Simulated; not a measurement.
# SiH2F2 (singlet): inputs that go wrong at a displaced geometry (v2)

2 inputs are run for SiH2F2 (singlet) as typed; the log has to tell whether the result can be used and what must change.

The runs use an electronic-structure code, Gaussian basis; the settings change from run to run.

12 further runs of the same task are left out: 6 that didn't finish, 6 set aside as unsound or not needed.

### 1 What is computed

The geometry is a PBE0/def2-TZVP stationary point (not a proven minimum) with its atoms shifted at random (size 0.100 Å).

5 atoms, charge 0, spin multiplicity 1.

Atoms are counted from 1 here; the program's logs count them from 0.

Bond lengths: Si1–F2 1.590 Å, Si1–F3 1.577 Å, Si1–H4 1.515 Å, Si1–H5 1.621 Å. Angles: F2–Si1–F3 107.8°, F2–Si1–H4 116.0°, F2–Si1–H5 101.5°, F3–Si1–H4 111.5°, F3–Si1–H5 108.2°, H4–Si1–H5 111.2°.

Coordinates:

| atom | x (Å) | y (Å) | z (Å) |
| --- | --- | --- | --- |
| Si1 | 0.07230 | -0.48955 | -0.00330 |
| F2 | -0.09258 | 0.45098 | -1.27454 |
| F3 | -0.01596 | 0.41856 | 1.28294 |
| H4 | 1.30831 | -1.36477 | 0.01832 |
| H5 | -1.27706 | -1.38391 | -0.08456 |

### 2 Attempt 1

in.yaml reads:

```yaml
crystal:
  periodic: [false, false, false]
  atoms:
    - {symbol: Si, position_ang: [0.072297, -0.489549, -0.003304]}
    - {symbol: F, position_ang: [-0.092577, 0.450978, -1.274543]}
    - {symbol: F, position_ang: [-0.015957, 0.418555, 1.282942]}
    - {symbol: H, position_ang: [1.308307, -1.364773, 0.018323]}
    - {symbol: H, position_ang: [-1.277062, -1.383906, -0.084560]}
basis:
  gaussian: {orbitals: cc-pVDZ}
correlation: {active_space: {window: {electrons: 2, orbitals: 2}}}
magnetization: {spin_polarized: true, initial_magnetization: 0}
```

Command:

```console
$ dft run in.yaml --threads 1 --pin off --events-out ev --progress --plain --max-ram 2393MiB
```

What it wrote:

```text
Error: invalid value for `correlation.active_space`: it starts from restricted Hartree–Fock orbitals; set hamiltonian.xc: hf without magnetization.spin_polarized
```

It took 0.03 s on 1 thread of Arm Neoverse V1, shared host.

What is wrong: The run was refused. An active space is asked on unrestricted orbitals. Fix: drop spin_polarized: true.

### 3 Attempt 2

in.yaml reads:

```yaml
crystal:
  periodic: [false, false, false]
  atoms:
    - {symbol: Si, position_ang: [0.207423, 0.500978, -1.274543]}
    - {symbol: F, position_ang: [-0.092577, 0.450978, -1.274543]}
    - {symbol: F, position_ang: [-0.015957, 0.418555, 1.282942]}
    - {symbol: H, position_ang: [1.308307, -1.364773, 0.018323]}
    - {symbol: H, position_ang: [-1.277062, -1.383906, -0.084560]}
basis:
  gaussian: {orbitals: cc-pVDZ}
correlation: {active_space: {ras: {orbitals: [10, 0, 39], electrons: 20, max_holes: 2, max_particles: 2}, fixed_orbitals: true}}
accuracy: high
```

Launched as before.

What it wrote:

```text
Functional definition: HF
  name "HF"
  cite "Fock, Z. Phys. 61, 126 (1930) doi:10.1007/BF01340294"
  parent pbe
  exchange = exact_x
  correlation = 0
1111 factors; integrals over basis functions are off by at most 3.5e-9 eV
mean field evaluation 1: about -11927.3182 eV, gradient 7.9e1 eV
mean field evaluation 2: about -11927.9480 eV, gradient 8.0e1 eV
mean field evaluation 4: about -11940.6041 eV, gradient 2.8e1 eV
mean field evaluation 8: about -11942.5454 eV, gradient 9.7e-1 eV
mean field evaluation 16: about -11942.6030 eV, gradient 1.5e-4 eV
mean field evaluation 32: about -11942.5706 eV, gradient 8.8e-1 eV
mean field evaluation 64: about -11942.5311 eV, gradient 2.2e0 eV
mean field evaluation 96: about -11932.6838 eV, gradient 1.7e1 eV
mean field -11943.03588397 eV, -438.8984734555 hartree, gradient 2.4e-8 eV, S^2 0.000000; 12 other end points of the search recorded, 0 dependent functions left out
reference -11943.03588397 eV, -438.8984734555 hartree; 17, 17 occupied and 39, 39 virtual orbitals, 1111 factors
state -11953.94188943 eV, -439.2992617638 hartree
Total energy: -11953.94188943 eV, -439.2992617638 hartree
```

Run time: 15 s. Hardware: 1 thread of Arm Neoverse V1, shared host.

**Diagnosis.** The run converged, which proves nothing about the input. One atom lies on top of another. The shortest distance is 0.30 Å, against 1.51 Å in the geometry of step 1. Its energy belongs to another geometry. Fix: restore its position.

### 4 Summary

```
attempt                level      ended                                              cause    time
      1  CASSCF(2,2)/cc-pVDZ    refused  an active space is asked on unrestricted orbitals  0.03 s
      2         CISD/cc-pVDZ  converged                    one atom lies on top of another    15 s
```

1 refused, 1 converged. The input that converges on a wrong geometry or spin is the dangerous one: no error points at it, so geometry and ⟨S²⟩ have to be checked.
